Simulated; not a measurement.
How hard is it to compress?

Screening note. Bulk modulus and its pressure derivative give the pressure that a small compression needs; a soft, simple solid makes a sensitive pressure gauge, a stiff one a good anvil or seat.

The yardstick is fcc Au. Hydrostatic compression by 3 % of the volume (V₀/V = 1.0309), no change of phase.

**Data**

Where the numbers come from: B₀, B₀′: r²SCAN, Birch–Murnaghan fit of energy against volume; volume per atom: r²SCAN, relaxed cell.

Working rules: linear estimate = B₀ × compression; P = (B₀/B₀′)[(V₀/V)^B₀′ − 1]; modulus under load = B₀ + B₀′P; relative pressure = P/P_ref.

| crystal | B₀ (GPa) | B₀′ | V (Å³/atom) | measured B₀ (GPa) | linear estimate (GPa) | Murnaghan pressure (GPa) | modulus there (GPa) | pressure (relative) |
|---|---|---|---|---|---|---|---|---|
| AlAs (zinc blende) | 75.8 | 4.2 | 22.88 | 75 | 2.3 | 2.461 | 86.1 | 0.48 |
| AlSb (zinc blende) | 55.6 | 4.3 | 29.46 | 58.2 | 1.7 | 1.808 | 63.4 | 0.35 |
| 4H-BN | 392 | 3.7 | 5.89 | – | 12 | 12.63 | 439 | 2.5 |
| fcc Au, reference | 153 | 5.9 | 17.53 | 182 | 4.6 | 5.100 | 183 | 1.00 |

Started from generated or typed cells, with no claim that the phase is known: 4H-BN. Runs started from generated or typed cells of the structure named: AlAs; AlSb; fcc Au. Over 15 meV/atom above the lowest phase of their formula at hand: 4H-BN (68 meV/atom, r²SCAN). Spin–orbit coupling is left out unless named.

**Worked example**

For AlSb, step by step:

- linear estimate: 55.6 × 3/100 = 1.7 GPa
- P = (55.6/4.3) × (1.0309^4.3 − 1) = 1.808 GPa
- modulus there: 55.6 + 4.3 × 1.808 = 63.4 GPa
- relative pressure: 1.808/5.100 = 0.35

Worked for fcc Au:

- linear estimate: 153 × 3/100 = 4.6 GPa
- P = (153/5.9) × (1.0309^5.9 − 1) = 5.100 GPa
- modulus there: 153 + 5.9 × 5.100 = 183 GPa

**Result**

By relative pressure (highest first): 4H-BN (2.5 ± 0.22), fcc Au (1.00 ± 0.090), AlAs (0.48 ± 0.044), AlSb (0.35 ± 0.032). The ± follows from allowances picked for this note (B₀ 9 %, the scatter of the misses shown about their mean, B₀′ 0.4), carried to first order and added in quadrature, each row's own inputs moving alone; ≈ joins neighbours closer than their two ± added in quadrature.

B₀, computed minus measured: AlAs +1 %, AlSb −4 %, fcc Au −16 %. With the measured B₀ in place of the computed one, relative pressure becomes fcc Au 1.00, AlAs 0.40, AlSb 0.31, the same order as before. The measured values are not all on one basis (see the sources).

**Caveats**

B₀′ is the least certain number of such a fit, often by half a unit. Where several phases of a formula are at hand, those over 0.1 eV/atom above the lowest were not drawn (by r²SCAN where it compared them, else by the largest value; a layered or molecular lowest phase counts only with a dispersion term); other phases could lie lower still. The rows are a sample and no shortlist: familiar crystals first, some related and some not, whatever their agreement with measurement; tables with many equal figures were not kept. Limits of the draw: no layered crystals, B₀′ of 2 to 8; no unfamiliar magnets, and cubic perovskites only if shown or known to be stable. As a rule kept out of such tables: 4f compounds, open-shell compounds run without a Hubbard term, cells found unstable in the tests at hand, cells close to a higher symmetry, and runs set to a pressure or over 12 % in volume from the crystal's fullest run. A dash marks a value that is not given here.

A measured value of the kinds listed is shown where the reference table holds a checked lead value of that kind for the structure, not marked there as doubtful, approximate or recalled, whatever its agreement with ours; values from the Materials Project, the COD, web pages and sources after 2024 are not used, and direct gaps only where our runs find the gap direct. Sources of the measured entries: AlAs B₀ (static lattice; 0 K value with the zero-point phonon effect removed), fcc Au B₀ (static lattice; 0 K value with the zero-point phonon effect removed), as given in Mejia-Rodriguez et al. 2018, arXiv:1807.09216. AlSb B₀ (temperature not stated), as given in Toher et al. 2017, arXiv:1611.05714. Differences from them hold thermal and zero-point effects unless the basis says static lattice.
